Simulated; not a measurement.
**BH₄ (doublet): PBE, r2SCAN, PBE0 over a scan of the distance H1–H2 along a hydrogen transfer, cc-pVDZ**

How well do these functionals follow the top wave-function level for BH₄ (doublet) over a scan of the distance H1–H2 along a hydrogen transfer?

The runs use an electronic-structure code, Gaussian basis; cc-pVDZ, all electrons in the functionals.

To be run: PBE, r2SCAN, PBE0, at 0.693 Å; 0.745 Å; 0.826 Å; 0.907 Å; 0.988 Å; 1.068 Å; 1.149 Å; 1.230 Å; 1.311 Å.

2 further runs of the same task are left out: 2 for a known fault of the program.

## (1) The system

The geometry derives from fragments relaxed apart (PBE0/def2-TZVP) and kept rigid, so it is no stationary point. A hydrogen atom is moved between rigid fragments.

5 atoms, charge 0, spin multiplicity 2.

Atoms are counted from 1 here; the program's logs count them from 0.

Bond lengths: H1–H2 0.745 Å, B3–H4 1.191 Å, B3–H5 1.191 Å. Angles: H4–B3–H5 129.4°.

No dispersion term is added.

The geometry shown and the zero of energy belong to the point 0.745 Å. The yardstick, FCI, and other wave-function levels (R restricted, U unrestricted, valence and pair active spaces) come from earlier runs.

## (2) PBE, 0.693 Å

in.yaml

```yaml
crystal:
  periodic: [false, false, false]
  atoms:
    - {symbol: H, position_ang: [-2.260241, 0.000000, 0.000000]}
    - {symbol: H, position_ang: [-1.567241, 0.000000, 0.000000]}
    - {symbol: B, position_ang: [0.220759, 0.000000, 0.000000]}
    - {symbol: H, position_ang: [0.729832, 0.000000, 1.077008]}
    - {symbol: H, position_ang: [0.729832, 0.000000, -1.077008]}
basis:
  gaussian: {orbitals: cc-pVDZ}
magnetization: {spin_polarized: true, initial_magnetization: 1}
hamiltonian: {xc: {name: PBE}}
output: {orbitals: {seedname: orbitals}}
```

Command:

```bash
> dft run in.yaml --threads 1 --pin off --events-out ev --progress --plain --max-ram 4096MiB --backend cpu
```

Log, cut to the lines that bear on the results:

```text
Functional definition: PBE
  name "PBE"
  cite "Perdew, Burke & Ernzerhof, Phys. Rev. Lett. 77, 3865 (1996) doi:10.1103/PhysRevLett.77.3865"
  parent pbe
[...]
386 factors; their error is unknown
[...]
mean field -735.20119408 eV, -27.0181455452 hartree, gradient 2.1e-5 eV, S^2 0.752577; 4 other end points of the search recorded, 0 dependent functions left out
reference -735.20122227 eV, -27.0181465811 hartree; 5, 4 occupied and 29, 30 virtual orbitals, 386 factors
Total energy: -735.20122227 eV, -27.0181465811 hartree
```

Wall time 0.91 s (1 thread of AMD EPYC 7R13, shared host).

From the report: ⟨S²⟩ of the determinant 0.753 (pure doublet: 0.75).

## (3) PBE, 0.745 Å

in.yaml

```yaml
crystal:
  periodic: [false, false, false]
  atoms:
    - {symbol: H, position_ang: [-2.263773, 0.000000, 0.000000]}
    - {symbol: H, position_ang: [-1.518773, 0.000000, 0.000000]}
    - {symbol: B, position_ang: [0.217227, 0.000000, 0.000000]}
    - {symbol: H, position_ang: [0.726300, 0.000000, 1.077008]}
    - {symbol: H, position_ang: [0.726301, 0.000000, -1.077008]}
basis:
  gaussian: {orbitals: cc-pVDZ}
magnetization: {spin_polarized: true, initial_magnetization: 1}
hamiltonian: {xc: {name: PBE}}
output: {orbitals: {seedname: orbitals}}
```

Same command.

Log, cut to the lines that bear on the results:

```text
Functional definition: PBE
  name "PBE"
  cite "Perdew, Burke & Ernzerhof, Phys. Rev. Lett. 77, 3865 (1996) doi:10.1103/PhysRevLett.77.3865"
  parent pbe
[...]
386 factors; their error is unknown
[...]
mean field -735.35969669 eV, -27.0239704087 hartree, gradient 1.0e-5 eV, S^2 0.753061; 4 other end points of the search recorded, 0 dependent functions left out
reference -735.35972560 eV, -27.0239714710 hartree; 5, 4 occupied and 29, 30 virtual orbitals, 386 factors
Total energy: -735.35972560 eV, -27.0239714710 hartree
```

It took 0.89 s on 1 thread of AMD EPYC 7R13, shared host.

From the report: ⟨S²⟩ of the determinant 0.753 (pure doublet: 0.75).

## (4) PBE, 0.826 Å

in.yaml

```yaml
crystal:
  periodic: [false, false, false]
  atoms:
    - {symbol: H, position_ang: [-2.269273, 0.000000, 0.000000]}
    - {symbol: H, position_ang: [-1.443273, 0.000000, 0.000000]}
    - {symbol: B, position_ang: [0.211727, 0.000000, 0.000000]}
    - {symbol: H, position_ang: [0.720800, 0.000000, 1.077008]}
    - {symbol: H, position_ang: [0.720800, 0.000000, -1.077008]}
basis:
  gaussian: {orbitals: cc-pVDZ}
magnetization: {spin_polarized: true, initial_magnetization: 1}
hamiltonian: {xc: {name: PBE}}
output: {orbitals: {seedname: orbitals}}
```

Same command.

Log, cut to the lines that bear on the results:

```text
Functional definition: PBE
  name "PBE"
  cite "Perdew, Burke & Ernzerhof, Phys. Rev. Lett. 77, 3865 (1996) doi:10.1103/PhysRevLett.77.3865"
  parent pbe
[...]
386 factors; their error is unknown
[...]
mean field -735.45922812 eV, -27.0276281213 hartree, gradient 1.0e-5 eV, S^2 0.754012; 4 other end points of the search recorded, 0 dependent functions left out
reference -735.45925823 eV, -27.0276292278 hartree; 5, 4 occupied and 29, 30 virtual orbitals, 386 factors
Total energy: -735.45925823 eV, -27.0276292278 hartree
```

Run time: 0.88 s. Hardware: 1 thread of AMD EPYC 7R13, shared host.

From the report: ⟨S²⟩ of the determinant 0.754 (pure doublet: 0.75).

From 0.745 Å: -9.6 kJ/mol.

## (5) PBE, 0.907 Å

in.yaml

```yaml
crystal:
  periodic: [false, false, false]
  atoms:
    - {symbol: H, position_ang: [-2.274774, 0.000000, 0.000000]}
    - {symbol: H, position_ang: [-1.367774, 0.000000, 0.000000]}
    - {symbol: B, position_ang: [0.206226, 0.000000, 0.000000]}
    - {symbol: H, position_ang: [0.715299, 0.000000, 1.077008]}
    - {symbol: H, position_ang: [0.715299, 0.000000, -1.077008]}
basis:
  gaussian: {orbitals: cc-pVDZ}
magnetization: {spin_polarized: true, initial_magnetization: 1}
hamiltonian: {xc: {name: PBE}}
output: {orbitals: {seedname: orbitals}}
```

Launched as before.

Log, cut to the lines that bear on the results:

```text
Functional definition: PBE
  name "PBE"
  cite "Perdew, Burke & Ernzerhof, Phys. Rev. Lett. 77, 3865 (1996) doi:10.1103/PhysRevLett.77.3865"
  parent pbe
[...]
386 factors; their error is unknown
[...]
mean field -735.47870718 eV, -27.0283439636 hartree, gradient 9.8e-6 eV, S^2 0.754884; 4 other end points of the search recorded, 0 dependent functions left out
reference -735.47873831 eV, -27.0283451077 hartree; 5, 4 occupied and 29, 30 virtual orbitals, 386 factors
Total energy: -735.47873831 eV, -27.0283451077 hartree
```

Wall time 0.91 s (1 thread of AMD EPYC 7R13, shared host).

From the report: ⟨S²⟩ of the determinant 0.755 (pure doublet: 0.75).

From 0.745 Å: -11.5 kJ/mol.

## (6) PBE, 0.988 Å

in.yaml

```yaml
crystal:
  periodic: [false, false, false]
  atoms:
    - {symbol: H, position_ang: [-2.280274, 0.000000, 0.000000]}
    - {symbol: H, position_ang: [-1.292274, 0.000000, 0.000000]}
    - {symbol: B, position_ang: [0.200726, 0.000000, 0.000000]}
    - {symbol: H, position_ang: [0.709799, 0.000000, 1.077008]}
    - {symbol: H, position_ang: [0.709799, 0.000000, -1.077008]}
basis:
  gaussian: {orbitals: cc-pVDZ}
magnetization: {spin_polarized: true, initial_magnetization: 1}
hamiltonian: {xc: {name: PBE}}
output: {orbitals: {seedname: orbitals}}
```

Same command.

Log, cut to the lines that bear on the results:

```text
Functional definition: PBE
  name "PBE"
  cite "Perdew, Burke & Ernzerhof, Phys. Rev. Lett. 77, 3865 (1996) doi:10.1103/PhysRevLett.77.3865"
  parent pbe
[...]
386 factors; their error is unknown
[...]
mean field -735.48682374 eV, -27.0286422417 hartree, gradient 2.3e-5 eV, S^2 0.755169; 4 other end points of the search recorded, 0 dependent functions left out
reference -735.48685551 eV, -27.0286434091 hartree; 5, 4 occupied and 29, 30 virtual orbitals, 386 factors
Total energy: -735.48685551 eV, -27.0286434091 hartree
```

Wall time 0.8 s (1 thread of AMD EPYC 7R13, shared host).

From the report: ⟨S²⟩ of the determinant 0.755 (pure doublet: 0.75).

From 0.745 Å: -12.3 kJ/mol.

## (7) PBE, 1.068 Å

in.yaml

```yaml
crystal:
  periodic: [false, false, false]
  atoms:
    - {symbol: H, position_ang: [-2.285707, 0.000000, 0.000000]}
    - {symbol: H, position_ang: [-1.217707, 0.000000, 0.000000]}
    - {symbol: B, position_ang: [0.195293, 0.000000, 0.000000]}
    - {symbol: H, position_ang: [0.704366, 0.000000, 1.077008]}
    - {symbol: H, position_ang: [0.704366, 0.000000, -1.077008]}
basis:
  gaussian: {orbitals: cc-pVDZ}
magnetization: {spin_polarized: true, initial_magnetization: 1}
hamiltonian: {xc: {name: PBE}}
output: {orbitals: {seedname: orbitals}}
```

Launched as before.

Log, cut to the lines that bear on the results:

```text
Functional definition: PBE
  name "PBE"
  cite "Perdew, Burke & Ernzerhof, Phys. Rev. Lett. 77, 3865 (1996) doi:10.1103/PhysRevLett.77.3865"
  parent pbe
[...]
386 factors; their error is unknown
[...]
mean field -735.51072303 eV, -27.0295205242 hartree, gradient 2.1e-5 eV, S^2 0.754668; 4 other end points of the search recorded, 0 dependent functions left out
reference -735.51075510 eV, -27.0295217029 hartree; 5, 4 occupied and 29, 30 virtual orbitals, 386 factors
Total energy: -735.51075510 eV, -27.0295217029 hartree
```

Run time: 0.79 s. Hardware: 1 thread of AMD EPYC 7R13, shared host.

From the report: ⟨S²⟩ of the determinant 0.755 (pure doublet: 0.75).

From 0.745 Å: -14.6 kJ/mol.

## (8) PBE, 1.149 Å

in.yaml

```yaml
crystal:
  periodic: [false, false, false]
  atoms:
    - {symbol: H, position_ang: [-2.291207, 0.000000, 0.000000]}
    - {symbol: H, position_ang: [-1.142207, 0.000000, 0.000000]}
    - {symbol: B, position_ang: [0.189793, 0.000000, 0.000000]}
    - {symbol: H, position_ang: [0.698866, 0.000000, 1.077008]}
    - {symbol: H, position_ang: [0.698866, 0.000000, -1.077008]}
basis:
  gaussian: {orbitals: cc-pVDZ}
magnetization: {spin_polarized: true, initial_magnetization: 1}
hamiltonian: {xc: {name: PBE}}
output: {orbitals: {seedname: orbitals}}
```

The command is unchanged.

Log, cut to the lines that bear on the results:

```text
Functional definition: PBE
  name "PBE"
  cite "Perdew, Burke & Ernzerhof, Phys. Rev. Lett. 77, 3865 (1996) doi:10.1103/PhysRevLett.77.3865"
  parent pbe
[...]
386 factors; their error is unknown
[...]
mean field -735.54376183 eV, -27.0307346779 hartree, gradient 1.4e-5 eV, S^2 0.753677; 4 other end points of the search recorded, 0 dependent functions left out
reference -735.54379406 eV, -27.0307358620 hartree; 5, 4 occupied and 29, 30 virtual orbitals, 386 factors
Total energy: -735.54379406 eV, -27.0307358620 hartree
```

Wall time 0.82 s (1 thread of AMD EPYC 7R13, shared host).

From the report: ⟨S²⟩ of the determinant 0.754 (pure doublet: 0.75).

From 0.745 Å: -17.8 kJ/mol.

## (9) PBE, 1.230 Å

in.yaml

```yaml
crystal:
  periodic: [false, false, false]
  atoms:
    - {symbol: H, position_ang: [-2.296708, 0.000000, 0.000000]}
    - {symbol: H, position_ang: [-1.066708, 0.000000, 0.000000]}
    - {symbol: B, position_ang: [0.184292, 0.000000, 0.000000]}
    - {symbol: H, position_ang: [0.693365, 0.000000, 1.077008]}
    - {symbol: H, position_ang: [0.693365, 0.000000, -1.077008]}
basis:
  gaussian: {orbitals: cc-pVDZ}
magnetization: {spin_polarized: true, initial_magnetization: 1}
hamiltonian: {xc: {name: PBE}}
output: {orbitals: {seedname: orbitals}}
```

Launched as before.

Log, cut to the lines that bear on the results:

```text
Functional definition: PBE
  name "PBE"
  cite "Perdew, Burke & Ernzerhof, Phys. Rev. Lett. 77, 3865 (1996) doi:10.1103/PhysRevLett.77.3865"
  parent pbe
[...]
386 factors; their error is unknown
[...]
mean field -735.55137356 eV, -27.0310144038 hartree, gradient 3.2e-5 eV, S^2 0.752655; 3 other end points of the search recorded, 0 dependent functions left out
reference -735.55140589 eV, -27.0310155918 hartree; 5, 4 occupied and 29, 30 virtual orbitals, 386 factors
Total energy: -735.55140589 eV, -27.0310155918 hartree
```

Run time: 0.79 s. Hardware: 1 thread of AMD EPYC 7R13, shared host.

From the report: ⟨S²⟩ of the determinant 0.753 (pure doublet: 0.75).

From 0.745 Å: -18.5 kJ/mol.

## (10) PBE, 1.311 Å

in.yaml

```yaml
crystal:
  periodic: [false, false, false]
  atoms:
    - {symbol: H, position_ang: [-2.302209, 0.000000, 0.000000]}
    - {symbol: H, position_ang: [-0.991209, 0.000000, 0.000000]}
    - {symbol: B, position_ang: [0.178791, 0.000000, 0.000000]}
    - {symbol: H, position_ang: [0.687865, 0.000000, 1.077008]}
    - {symbol: H, position_ang: [0.687865, 0.000000, -1.077008]}
basis:
  gaussian: {orbitals: cc-pVDZ}
magnetization: {spin_polarized: true, initial_magnetization: 1}
hamiltonian: {xc: {name: PBE}}
output: {orbitals: {seedname: orbitals}}
```

The command is unchanged.

Log, cut to the lines that bear on the results:

```text
Functional definition: PBE
  name "PBE"
  cite "Perdew, Burke & Ernzerhof, Phys. Rev. Lett. 77, 3865 (1996) doi:10.1103/PhysRevLett.77.3865"
  parent pbe
[...]
386 factors; their error is unknown
[...]
mean field -735.47850376 eV, -27.0283364881 hartree, gradient 3.5e-5 eV, S^2 0.751850; 0 other end points of the search recorded, 0 dependent functions left out
reference -735.47853619 eV, -27.0283376798 hartree; 5, 4 occupied and 29, 30 virtual orbitals, 386 factors
Total energy: -735.47853619 eV, -27.0283376798 hartree
```

It took 0.46 s on 1 thread of AMD EPYC 7R13, shared host.

From the report: ⟨S²⟩ of the determinant 0.752 (pure doublet: 0.75).

From 0.745 Å: -11.5 kJ/mol.

## (11) r2SCAN, 0.693 Å

in.yaml

```yaml
crystal:
  periodic: [false, false, false]
  atoms:
    - {symbol: H, position_ang: [-2.260241, 0.000000, 0.000000]}
    - {symbol: H, position_ang: [-1.567241, 0.000000, 0.000000]}
    - {symbol: B, position_ang: [0.220759, 0.000000, 0.000000]}
    - {symbol: H, position_ang: [0.729832, 0.000000, 1.077008]}
    - {symbol: H, position_ang: [0.729832, 0.000000, -1.077008]}
basis:
  gaussian: {orbitals: cc-pVDZ}
magnetization: {spin_polarized: true, initial_magnetization: 1}
hamiltonian: {xc: {name: r2SCAN}}
output: {forces: true}
```

The command is unchanged.

Log:

```text
Functional definition: r2SCAN
  name "r2SCAN"
  cite "Furness, Kaplan, Ning, Perdew & Sun, J. Phys. Chem. Lett. 11, 8208 (2020) doi:10.1021/acs.jpclett.0c02405"
  cite "Furness, Kaplan, Ning, Perdew & Sun, J. Phys. Chem. Lett. 11, 9248 (2020) doi:10.1021/acs.jpclett.0c03077"
  parent r2scan
  parameter k0 = 0.174
  parameter k1 = 0.065
  parameter a1 = 4.9479
  exchange = r2scan_x(k0 = k0, k1 = k1, a1 = a1)
  correlation = r2scan_c
386 factors; their error is unknown
mean field evaluation 1: about -735.7256 eV, gradient 7.8e0 eV
mean field evaluation 2: about -736.2016 eV, gradient 3.0e0 eV
mean field evaluation 4: about -736.2734 eV, gradient 1.7e-1 eV
mean field evaluation 8: about -736.2580 eV, gradient 1.1e-2 eV
mean field evaluation 16: about -736.2580 eV, gradient 3.0e-5 eV
mean field evaluation 32: about -735.4448 eV, gradient 5.2e0 eV
mean field -736.25802649 eV, -27.0569834199 hartree, gradient 1.1e-5 eV, S^2 0.755734; 4 other end points of the search recorded, 0 dependent functions left out
the calculation of the forces begins
reference -736.25803615 eV, -27.0569837748 hartree; 5, 4 occupied and 29, 30 virtual orbitals, 386 factors
Total energy: -736.25803615 eV, -27.0569837748 hartree
Atom 0 at    -2.260241     0.000000     0.000000 Å, force    -4.568423    -0.000000     0.000000 eV/Å
Atom 1 at    -1.567241     0.000000     0.000000 Å, force     3.641608     0.000000     0.000000 eV/Å
Atom 2 at     0.220759     0.000000     0.000000 Å, force     0.515089    -0.000000    -0.000000 eV/Å
Atom 3 at     0.729832     0.000000     1.077008 Å, force     0.205863     0.000000     0.251563 eV/Å
Atom 4 at     0.729832     0.000000    -1.077008 Å, force     0.205863     0.000000    -0.251563 eV/Å
Dipole moment:     0.101756     0.000000     0.000000 e Å
```

It took 1.9 s on 1 thread of AMD EPYC 7R13, shared host.

From the report: ⟨S²⟩ of the determinant 0.756 (pure doublet: 0.75).

## (12) r2SCAN, 0.745 Å

in.yaml

```yaml
crystal:
  periodic: [false, false, false]
  atoms:
    - {symbol: H, position_ang: [-2.263773, 0.000000, 0.000000]}
    - {symbol: H, position_ang: [-1.518773, 0.000000, 0.000000]}
    - {symbol: B, position_ang: [0.217227, 0.000000, 0.000000]}
    - {symbol: H, position_ang: [0.726300, 0.000000, 1.077008]}
    - {symbol: H, position_ang: [0.726301, 0.000000, -1.077008]}
basis:
  gaussian: {orbitals: cc-pVDZ}
magnetization: {spin_polarized: true, initial_magnetization: 1}
hamiltonian: {xc: {name: r2SCAN}}
output: {forces: true}
```

The command is unchanged.

Log:

```text
Functional definition: r2SCAN
  name "r2SCAN"
  cite "Furness, Kaplan, Ning, Perdew & Sun, J. Phys. Chem. Lett. 11, 8208 (2020) doi:10.1021/acs.jpclett.0c02405"
  cite "Furness, Kaplan, Ning, Perdew & Sun, J. Phys. Chem. Lett. 11, 9248 (2020) doi:10.1021/acs.jpclett.0c03077"
  parent r2scan
  parameter k0 = 0.174
  parameter k1 = 0.065
  parameter a1 = 4.9479
  exchange = r2scan_x(k0 = k0, k1 = k1, a1 = a1)
  correlation = r2scan_c
386 factors; their error is unknown
mean field evaluation 1: about -735.8794 eV, gradient 7.6e0 eV
mean field evaluation 2: about -736.3300 eV, gradient 3.1e0 eV
mean field evaluation 4: about -736.4095 eV, gradient 1.8e-1 eV
mean field evaluation 8: about -736.3940 eV, gradient 1.2e-2 eV
mean field evaluation 16: about -736.3940 eV, gradient 3.4e-5 eV
mean field evaluation 32: about -735.5128 eV, gradient 5.6e0 eV
mean field -736.39398092 eV, -27.0619796532 hartree, gradient 1.3e-5 eV, S^2 0.756758; 4 other end points of the search recorded, 0 dependent functions left out
the calculation of the forces begins
reference -736.39399068 eV, -27.0619800118 hartree; 5, 4 occupied and 29, 30 virtual orbitals, 386 factors
Total energy: -736.39399068 eV, -27.0619800118 hartree
Atom 0 at    -2.263773     0.000000     0.000000 Å, force    -2.523220     0.000000    -0.000000 eV/Å
Atom 1 at    -1.518773     0.000000     0.000000 Å, force     1.734780    -0.000000     0.000000 eV/Å
Atom 2 at     0.217227     0.000000     0.000000 Å, force     0.381173    -0.000000     0.000000 eV/Å
Atom 3 at     0.726300     0.000000     1.077008 Å, force     0.203634     0.000000     0.243973 eV/Å
Atom 4 at     0.726301     0.000000    -1.077008 Å, force     0.203634    -0.000000    -0.243973 eV/Å
Dipole moment:     0.125944     0.000000     0.000000 e Å
```

Wall time 1.9 s (1 thread of AMD EPYC 7R13, shared host).

From the report: ⟨S²⟩ of the determinant 0.757 (pure doublet: 0.75).

(Part 1 of 4 ends here.)
